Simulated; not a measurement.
# CH4Si (singlet): wB97M-V, B2PLYP, RKS PBE0, RPA-PBE over a scan of the distance Si1–C2, cc-pVTZ, part 2 of 3

Gaussian basis; cc-pVTZ, all electrons in the functionals, frozen cores in the correlation of double hybrids and RPA.

### Step 9. B2PLYP, 1.868 Å

The input, in.yaml:

```yaml
crystal:
  periodic: [false, false, false]
  atoms:
    - {symbol: Si, position_ang: [0.000000, 0.030650, 0.526970]}
    - {symbol: C, position_ang: [0.000000, -0.131335, -1.333717]}
    - {symbol: H, position_ang: [0.000000, 1.348427, 1.227799]}
    - {symbol: H, position_ang: [1.215343, -0.735078, 0.927610]}
    - {symbol: H, position_ang: [-1.215343, -0.735078, 0.927610]}
    - {symbol: H, position_ang: [0.000000, 0.832681, -1.873946]}
basis:
  gaussian: {orbitals: cc-pVTZ}
magnetization: {spin_polarized: true, initial_magnetization: 0}
hamiltonian: {xc: {name: B2PLYP}}
correlation: {electrons: outside_noble_gas}
```

Command:

```bash
> dft run in.yaml --threads 2 --pin off --events-out ev --progress --plain --max-ram 24576MiB --backend cuda --devices 0, --max-vram 18GiB
```

Output (excerpt; [...] marks lines left out):

```text
Functional definition: B2PLYP
  name "B2PLYP"
  cite "Grimme, J. Chem. Phys. 124, 034108 (2006) doi:10.1063/1.2148954"
  cite "Becke, Phys. Rev. A 38, 3098 (1988) doi:10.1103/PhysRevA.38.3098"
  cite "Lee, Yang & Parr, Phys. Rev. B 37, 785 (1988) doi:10.1103/PhysRevB.37.785"
[...]
680 factors; integrals over basis functions are off by at most 1.1e-3 eV
[...]
mean field -8969.34697589 eV, -329.6174217223 hartree, gradient 6.2e-6 eV, S^2 0.768264; 5 other end points of the search recorded, 0 dependent functions left out
6 core orbitals not correlated: weight in the atoms' cores, before any rotation towards them, 1.000 or more for the frozen orbitals, at most 0.000 for the correlated occupied ones
reference -8969.34711604 eV, -329.6174268725 hartree; 6, 6 occupied and 108, 108 virtual orbitals, 680 factors
second order -8.20298189 eV of doubles, -0.00000000 eV of singles
Total energy: -8971.56192115 eV, -329.6988194590 hartree
```

It took 7.5 s on 1 × H100 (card shared with other runs) with 2 threads of AMD EPYC 7R13, shared host; peak host memory 0.78 GiB.

From the report: ⟨S²⟩ of the determinant 0.768 (pure singlet: 0.00). The determinant of B2PLYP (⟨S²⟩ 0.77) is far from a pure spin state, so its energy mixes those of several spin states; that is harmless only where they are near-degenerate.

### Step 10. B2PLYP, 2.004 Å

The input, in.yaml:

```yaml
crystal:
  periodic: [false, false, false]
  atoms:
    - {symbol: Si, position_ang: [0.000000, 0.034137, 0.567022]}
    - {symbol: C, position_ang: [0.000000, -0.139667, -1.429427]}
    - {symbol: H, position_ang: [0.000000, 1.351914, 1.267851]}
    - {symbol: H, position_ang: [1.215343, -0.731591, 0.967662]}
    - {symbol: H, position_ang: [-1.215343, -0.731591, 0.967662]}
    - {symbol: H, position_ang: [0.000000, 0.824349, -1.969656]}
basis:
  gaussian: {orbitals: cc-pVTZ}
magnetization: {spin_polarized: true, initial_magnetization: 0}
hamiltonian: {xc: {name: B2PLYP}}
correlation: {electrons: outside_noble_gas}
```

Same command.

Output (excerpt; [...] marks lines left out):

```text
Functional definition: B2PLYP
  name "B2PLYP"
  cite "Grimme, J. Chem. Phys. 124, 034108 (2006) doi:10.1063/1.2148954"
  cite "Becke, Phys. Rev. A 38, 3098 (1988) doi:10.1103/PhysRevA.38.3098"
  cite "Lee, Yang & Parr, Phys. Rev. B 37, 785 (1988) doi:10.1103/PhysRevB.37.785"
[...]
682 factors; integrals over basis functions are off by at most 9.1e-4 eV
[...]
mean field -8969.23080842 eV, -329.6131526465 hartree, gradient 9.0e-6 eV, S^2 0.756903; 5 other end points of the search recorded, 0 dependent functions left out
6 core orbitals not correlated: weight in the atoms' cores, before any rotation towards them, 1.000 or more for the frozen orbitals, at most 0.000 for the correlated occupied ones
reference -8969.23095069 eV, -329.6131578748 hartree; 6, 6 occupied and 108, 108 virtual orbitals, 682 factors
second order -8.20112283 eV of doubles, -0.00000000 eV of singles
Total energy: -8971.44525386 eV, -329.6945320152 hartree
```

Run time: 9 s. Hardware: 1 × H100 (card shared with other runs) with 2 threads of AMD EPYC 7R13, shared host; peak host memory 0.77 GiB.

From the report: ⟨S²⟩ of the determinant 0.757 (pure singlet: 0.00). The determinant of B2PLYP (⟨S²⟩ 0.76) is far from a pure spin state, so its energy mixes those of several spin states; that is harmless only where they are near-degenerate.

From 1.868 Å: +0.117 eV.

### Step 11. B2PLYP, 2.536 Å

The input, in.yaml:

```yaml
crystal:
  periodic: [false, false, false]
  atoms:
    - {symbol: Si, position_ang: [0.000000, 0.047749, 0.723382]}
    - {symbol: C, position_ang: [0.000000, -0.172194, -1.803063]}
    - {symbol: H, position_ang: [0.000000, 1.365526, 1.424211]}
    - {symbol: H, position_ang: [1.215343, -0.717979, 1.124022]}
    - {symbol: H, position_ang: [-1.215343, -0.717979, 1.124022]}
    - {symbol: H, position_ang: [0.000000, 0.791822, -2.343292]}
basis:
  gaussian: {orbitals: cc-pVTZ}
magnetization: {spin_polarized: true, initial_magnetization: 0}
hamiltonian: {xc: {name: B2PLYP}}
correlation: {electrons: outside_noble_gas}
```

Launched as before.

Output (excerpt; [...] marks lines left out):

```text
Functional definition: B2PLYP
  name "B2PLYP"
  cite "Grimme, J. Chem. Phys. 124, 034108 (2006) doi:10.1063/1.2148954"
  cite "Becke, Phys. Rev. A 38, 3098 (1988) doi:10.1103/PhysRevA.38.3098"
  cite "Lee, Yang & Parr, Phys. Rev. B 37, 785 (1988) doi:10.1103/PhysRevB.37.785"
[...]
678 factors; integrals over basis functions are off by at most 1.1e-3 eV
[...]
mean field -8967.69190156 eV, -329.5565988623 hartree, gradient 2.5e-6 eV, S^2 0.715317; 5 other end points of the search recorded, 0 dependent functions left out
6 core orbitals not correlated: weight in the atoms' cores, before any rotation towards them, 1.000 or more for the frozen orbitals, at most 0.000 for the correlated occupied ones
reference -8967.69205110 eV, -329.5566043579 hartree; 6, 6 occupied and 108, 108 virtual orbitals, 678 factors
second order -8.43334800 eV of doubles, -0.00000000 eV of singles
Total energy: -8969.96905506 eV, -329.6402827101 hartree
```

It took 9.5 s on 1 × H100 (card shared with other runs) with 2 threads of AMD EPYC 7R13, shared host; peak host memory 0.78 GiB.

From the report: ⟨S²⟩ of the determinant 0.715 (pure singlet: 0.00). The determinant of B2PLYP (⟨S²⟩ 0.72) is far from a pure spin state, so its energy mixes those of several spin states; that is harmless only where they are near-degenerate.

From 1.868 Å: +1.593 eV.

### Step 12. B2PLYP, 3.455 Å

The input, in.yaml:

```yaml
crystal:
  periodic: [false, false, false]
  atoms:
    - {symbol: Si, position_ang: [0.000000, 0.071263, 0.993484]}
    - {symbol: C, position_ang: [0.000000, -0.228384, -2.448498]}
    - {symbol: H, position_ang: [0.000000, 1.389040, 1.694313]}
    - {symbol: H, position_ang: [1.215343, -0.694465, 1.394124]}
    - {symbol: H, position_ang: [-1.215343, -0.694465, 1.394124]}
    - {symbol: H, position_ang: [0.000000, 0.735632, -2.988727]}
basis:
  gaussian: {orbitals: cc-pVTZ}
magnetization: {spin_polarized: true, initial_magnetization: 0}
hamiltonian: {xc: {name: B2PLYP}}
correlation: {electrons: outside_noble_gas}
```

Launched as before.

Output (excerpt; [...] marks lines left out):

```text
Functional definition: B2PLYP
  name "B2PLYP"
  cite "Grimme, J. Chem. Phys. 124, 034108 (2006) doi:10.1063/1.2148954"
  cite "Becke, Phys. Rev. A 38, 3098 (1988) doi:10.1103/PhysRevA.38.3098"
  cite "Lee, Yang & Parr, Phys. Rev. B 37, 785 (1988) doi:10.1103/PhysRevB.37.785"
[...]
681 factors; integrals over basis functions are off by at most 9.1e-4 eV
[...]
mean field -8966.21707220 eV, -329.5023998832 hartree, gradient 2.5e-6 eV, S^2 1.147150; 10 other end points of the search recorded, 0 dependent functions left out
6 core orbitals not correlated: weight in the atoms' cores, before any rotation towards them, 1.000 or more for the frozen orbitals, at most 0.000 for the correlated occupied ones
reference -8966.21723428 eV, -329.5024058393 hartree; 6, 6 occupied and 108, 108 virtual orbitals, 681 factors
second order -7.31881434 eV of doubles, -0.00000000 eV of singles
Total energy: -8968.19331415 eV, -329.5750254352 hartree
```

Run time: 10 s. Hardware: 1 × H100 (card shared with other runs) with 2 threads of AMD EPYC 7R13, shared host; peak host memory 0.78 GiB.

From the report: ⟨S²⟩ of the determinant 1.147 (pure singlet: 0.00). The determinant of B2PLYP (⟨S²⟩ 1.15) is far from a pure spin state, so its energy mixes those of several spin states; that is harmless only where they are near-degenerate.

From 1.868 Å: +3.369 eV.

### Step 13. B2PLYP, 4.999 Å

The input, in.yaml:

```yaml
crystal:
  periodic: [false, false, false]
  atoms:
    - {symbol: Si, position_ang: [0.000000, 0.110769, 1.447278]}
    - {symbol: C, position_ang: [0.000000, -0.322787, -3.532885]}
    - {symbol: H, position_ang: [0.000000, 1.428546, 2.148107]}
    - {symbol: H, position_ang: [1.215343, -0.654959, 1.847918]}
    - {symbol: H, position_ang: [-1.215343, -0.654959, 1.847918]}
    - {symbol: H, position_ang: [0.000000, 0.641229, -4.073114]}
basis:
  gaussian: {orbitals: cc-pVTZ}
magnetization: {spin_polarized: true, initial_magnetization: 0}
hamiltonian: {xc: {name: B2PLYP}}
correlation: {electrons: outside_noble_gas}
```

Same command.

Output (excerpt; [...] marks lines left out):

```text
Functional definition: B2PLYP
  name "B2PLYP"
  cite "Grimme, J. Chem. Phys. 124, 034108 (2006) doi:10.1063/1.2148954"
  cite "Becke, Phys. Rev. A 38, 3098 (1988) doi:10.1103/PhysRevA.38.3098"
  cite "Lee, Yang & Parr, Phys. Rev. B 37, 785 (1988) doi:10.1103/PhysRevB.37.785"
[...]
681 factors; integrals over basis functions are off by at most 9.4e-4 eV
[...]
mean field -8966.06440292 eV, -329.4967893904 hartree, gradient 1.1e-10 eV, S^2 1.134063; 9 other end points of the search recorded, 0 dependent functions left out
6 core orbitals not correlated: weight in the atoms' cores, before any rotation towards them, 1.000 or more for the frozen orbitals, at most 0.000 for the correlated occupied ones
reference -8966.06458201 eV, -329.4967959719 hartree; 6, 6 occupied and 108, 108 virtual orbitals, 681 factors
second order -7.20788564 eV of doubles, -0.00000000 eV of singles
Total energy: -8968.01071113 eV, -329.5683148981 hartree
```

Wall time 18 s (1 × H100 (card shared with other runs) with 2 threads of AMD EPYC 7R13, shared host); peak host memory 0.79 GiB.

From the report: ⟨S²⟩ of the determinant 1.134 (pure singlet: 0.00). The determinant of B2PLYP (⟨S²⟩ 1.13) is far from a pure spin state, so its energy mixes those of several spin states; that is harmless only where they are near-degenerate.

From 1.868 Å: +3.551 eV.

### Step 14. RKS PBE0, 1.701 Å

The input, in.yaml:

```yaml
crystal:
  periodic: [false, false, false]
  atoms:
    - {symbol: Si, position_ang: [0.000000, 0.026384, 0.477968]}
    - {symbol: C, position_ang: [0.000000, -0.121141, -1.216623]}
    - {symbol: H, position_ang: [0.000000, 1.344161, 1.178797]}
    - {symbol: H, position_ang: [1.215343, -0.739344, 0.878608]}
    - {symbol: H, position_ang: [-1.215343, -0.739344, 0.878608]}
    - {symbol: H, position_ang: [0.000000, 0.842875, -1.756852]}
basis:
  gaussian: {orbitals: cc-pVTZ}
hamiltonian: {xc: {name: PBE0}}
```

The command is unchanged.

Output (excerpt; [...] marks lines left out):

```text
Functional definition: PBE0
  name "PBE0"
  cite "Adamo & Barone, J. Chem. Phys. 110, 6158 (1999) doi:10.1063/1.478522"
  cite "Perdew, Burke & Ernzerhof, Phys. Rev. Lett. 77, 3865 (1996) doi:10.1103/PhysRevLett.77.3865"
  parent pbe
[...]
697 factors; their error is unknown
[...]
mean field -8970.45059123 eV, -329.6579788378 hartree, gradient 1.8e-5 eV, S^2 0.000000; 0 other end points of the search recorded, 0 dependent functions left out
reference -8970.45061617 eV, -329.6579797544 hartree; 12, 12 occupied and 108, 108 virtual orbitals, 697 factors
Total energy: -8970.45061617 eV, -329.6579797544 hartree
```

Run time: 10 s. Hardware: 1 × H100 (card shared with other runs) with 2 threads of AMD EPYC 7R13, shared host; peak host memory 0.77 GiB.

### Step 15. RKS PBE0, 1.868 Å

The input, in.yaml:

```yaml
crystal:
  periodic: [false, false, false]
  atoms:
    - {symbol: Si, position_ang: [0.000000, 0.030650, 0.526970]}
    - {symbol: C, position_ang: [0.000000, -0.131335, -1.333717]}
    - {symbol: H, position_ang: [0.000000, 1.348427, 1.227799]}
    - {symbol: H, position_ang: [1.215343, -0.735078, 0.927610]}
    - {symbol: H, position_ang: [-1.215343, -0.735078, 0.927610]}
    - {symbol: H, position_ang: [0.000000, 0.832681, -1.873946]}
basis:
  gaussian: {orbitals: cc-pVTZ}
hamiltonian: {xc: {name: PBE0}}
```

The command is unchanged.

Output (excerpt; [...] marks lines left out):

```text
Functional definition: PBE0
  name "PBE0"
  cite "Adamo & Barone, J. Chem. Phys. 110, 6158 (1999) doi:10.1063/1.478522"
  cite "Perdew, Burke & Ernzerhof, Phys. Rev. Lett. 77, 3865 (1996) doi:10.1103/PhysRevLett.77.3865"
  parent pbe
[...]
697 factors; their error is unknown
[...]
mean field -8970.78797327 eV, -329.6703773991 hartree, gradient 5.4e-5 eV, S^2 0.000000; 0 other end points of the search recorded, 0 dependent functions left out
reference -8970.78799860 eV, -329.6703783301 hartree; 12, 12 occupied and 108, 108 virtual orbitals, 697 factors
Total energy: -8970.78799860 eV, -329.6703783301 hartree
```

It took 7 s on 1 × H100 (card shared with other runs) with 2 threads of AMD EPYC 7R13, shared host; peak host memory 0.78 GiB.

### Step 16. RKS PBE0, 2.004 Å

The input, in.yaml:

```yaml
crystal:
  periodic: [false, false, false]
  atoms:
    - {symbol: Si, position_ang: [0.000000, 0.034137, 0.567022]}
    - {symbol: C, position_ang: [0.000000, -0.139667, -1.429427]}
    - {symbol: H, position_ang: [0.000000, 1.351914, 1.267851]}
    - {symbol: H, position_ang: [1.215343, -0.731591, 0.967662]}
    - {symbol: H, position_ang: [-1.215343, -0.731591, 0.967662]}
    - {symbol: H, position_ang: [0.000000, 0.824349, -1.969656]}
basis:
  gaussian: {orbitals: cc-pVTZ}
hamiltonian: {xc: {name: PBE0}}
```

The command is unchanged.

Output (excerpt; [...] marks lines left out):

```text
Functional definition: PBE0
  name "PBE0"
  cite "Adamo & Barone, J. Chem. Phys. 110, 6158 (1999) doi:10.1063/1.478522"
  cite "Perdew, Burke & Ernzerhof, Phys. Rev. Lett. 77, 3865 (1996) doi:10.1103/PhysRevLett.77.3865"
  parent pbe
[...]
697 factors; their error is unknown
[...]
mean field -8970.66775547 eV, -329.6659594764 hartree, gradient 6.3e-5 eV, S^2 0.000000; 0 other end points of the search recorded, 0 dependent functions left out
reference -8970.66778114 eV, -329.6659604200 hartree; 12, 12 occupied and 108, 108 virtual orbitals, 697 factors
Total energy: -8970.66778114 eV, -329.6659604200 hartree
```

It took 5.5 s on 1 × H100 (card shared with other runs) with 2 threads of AMD EPYC 7R13, shared host; peak host memory 0.78 GiB.

From 1.868 Å: +0.120 eV.

### Step 17. RKS PBE0, 2.536 Å

The input, in.yaml:

```yaml
crystal:
  periodic: [false, false, false]
  atoms:
    - {symbol: Si, position_ang: [0.000000, 0.047749, 0.723382]}
    - {symbol: C, position_ang: [0.000000, -0.172194, -1.803063]}
    - {symbol: H, position_ang: [0.000000, 1.365526, 1.424211]}
    - {symbol: H, position_ang: [1.215343, -0.717979, 1.124022]}
    - {symbol: H, position_ang: [-1.215343, -0.717979, 1.124022]}
    - {symbol: H, position_ang: [0.000000, 0.791822, -2.343292]}
basis:
  gaussian: {orbitals: cc-pVTZ}
hamiltonian: {xc: {name: PBE0}}
```

Launched as before.

Output (excerpt; [...] marks lines left out):

```text
Functional definition: PBE0
  name "PBE0"
  cite "Adamo & Barone, J. Chem. Phys. 110, 6158 (1999) doi:10.1063/1.478522"
  cite "Perdew, Burke & Ernzerhof, Phys. Rev. Lett. 77, 3865 (1996) doi:10.1103/PhysRevLett.77.3865"
  parent pbe
[...]
697 factors; their error is unknown
[...]
mean field -8969.22094970 eV, -329.6127903450 hartree, gradient 2.7e-5 eV, S^2 0.000000; 0 other end points of the search recorded, 0 dependent functions left out
reference -8969.22097702 eV, -329.6127913490 hartree; 12, 12 occupied and 108, 108 virtual orbitals, 697 factors
Total energy: -8969.22097702 eV, -329.6127913490 hartree
```

It took 6 s on 1 × H100 (card shared with other runs) with 2 threads of AMD EPYC 7R13, shared host; peak host memory 0.77 GiB.

From 1.868 Å: +1.567 eV.

### Step 18. RKS PBE0, 3.455 Å

The input, in.yaml:

```yaml
crystal:
  periodic: [false, false, false]
  atoms:
    - {symbol: Si, position_ang: [0.000000, 0.071263, 0.993484]}
    - {symbol: C, position_ang: [0.000000, -0.228384, -2.448498]}
    - {symbol: H, position_ang: [0.000000, 1.389040, 1.694313]}
    - {symbol: H, position_ang: [1.215343, -0.694465, 1.394124]}
    - {symbol: H, position_ang: [-1.215343, -0.694465, 1.394124]}
    - {symbol: H, position_ang: [0.000000, 0.735632, -2.988727]}
basis:
  gaussian: {orbitals: cc-pVTZ}
hamiltonian: {xc: {name: PBE0}}
```

The command is unchanged.

Output (excerpt; [...] marks lines left out):

```text
Functional definition: PBE0
  name "PBE0"
  cite "Adamo & Barone, J. Chem. Phys. 110, 6158 (1999) doi:10.1063/1.478522"
  cite "Perdew, Burke & Ernzerhof, Phys. Rev. Lett. 77, 3865 (1996) doi:10.1103/PhysRevLett.77.3865"
  parent pbe
[...]
697 factors; their error is unknown
[...]
mean field -8967.10942007 eV, -329.5351930624 hartree, gradient 1.7e-5 eV, S^2 0.000000; 1 other end points of the search recorded, 0 dependent functions left out
reference -8967.10944911 eV, -329.5351941296 hartree; 12, 12 occupied and 108, 108 virtual orbitals, 697 factors
Total energy: -8967.10944911 eV, -329.5351941296 hartree
```

Run time: 6 s. Hardware: 1 × H100 (card shared with other runs) with 2 threads of AMD EPYC 7R13, shared host; peak host memory 0.77 GiB.

From 1.868 Å: +3.679 eV.

### Step 19. RKS PBE0, 4.999 Å

The input, in.yaml:

```yaml
crystal:
  periodic: [false, false, false]
  atoms:
    - {symbol: Si, position_ang: [0.000000, 0.110769, 1.447278]}
    - {symbol: C, position_ang: [0.000000, -0.322787, -3.532885]}
    - {symbol: H, position_ang: [0.000000, 1.428546, 2.148107]}
    - {symbol: H, position_ang: [1.215343, -0.654959, 1.847918]}
    - {symbol: H, position_ang: [-1.215343, -0.654959, 1.847918]}
    - {symbol: H, position_ang: [0.000000, 0.641229, -4.073114]}
basis:
  gaussian: {orbitals: cc-pVTZ}
hamiltonian: {xc: {name: PBE0}}
```

Launched as before.

Output (excerpt; [...] marks lines left out):

```text
Functional definition: PBE0
  name "PBE0"
  cite "Adamo & Barone, J. Chem. Phys. 110, 6158 (1999) doi:10.1063/1.478522"
  cite "Perdew, Burke & Ernzerhof, Phys. Rev. Lett. 77, 3865 (1996) doi:10.1103/PhysRevLett.77.3865"
  parent pbe
[...]
697 factors; their error is unknown
[...]
mean field -8965.74411632 eV, -329.4850190750 hartree, gradient 7.6e-6 eV, S^2 0.000000; 1 other end points of the search recorded, 0 dependent functions left out
reference -8965.74414821 eV, -329.4850202471 hartree; 12, 12 occupied and 108, 108 virtual orbitals, 697 factors
Total energy: -8965.74414821 eV, -329.4850202471 hartree
```

Wall time 7.5 s (1 × H100 (card shared with other runs) with 2 threads of AMD EPYC 7R13, shared host); peak host memory 0.77 GiB.

From 1.868 Å: +5.044 eV.

[end of part 2 of 3]
